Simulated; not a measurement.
According to r²SCAN (plane waves, PAW), Si2W in the MoSi2 or CaC2 type structure (I4/mmm) relaxes to a = 3.211 Å, c = 7.805 Å. Its formation energy from the elements is -314 meV/atom, with no fitted shifts.

Electronic character: metallic (no gap).

The bulk modulus is 2320 kbar. Bader charges are W +0.10, Si -0.05 e.

Measured, for comparison: a (Å) 3.214 [temperature not stated; as given in Orest Pavlosiuk, Przemysław Wojciech Swatek, Jian-Ping Wang et al., Physical review. B. (2022), arXiv:2202.05362] against 3.211; c (Å) 7.831 [temperature not stated; as given in Orest Pavlosiuk, Przemysław Wojciech Swatek, Jian-Ping Wang et al., Physical review. B. (2022), arXiv:2202.05362] against 7.805; ΔH_f (eV/atom) -0.28 [room temperature; 298 K; as given in Amanda Wang, Ryan Kingsbury, Matthew McDermott et al., Scientific Reports (2021), doi:10.1038/s41598-021-94550-5] against -0.31. The calculation is for a static lattice.

Symmetry was held in the r²SCAN relaxation. The run is not spin-polarised. The references are the lowest solids computed at this level, not always the standard phases. Scalar-relativistic: spin–orbit coupling is off unless named, which matters more the heavier the elements.

Potentials: the later of the program's two PAW sets.
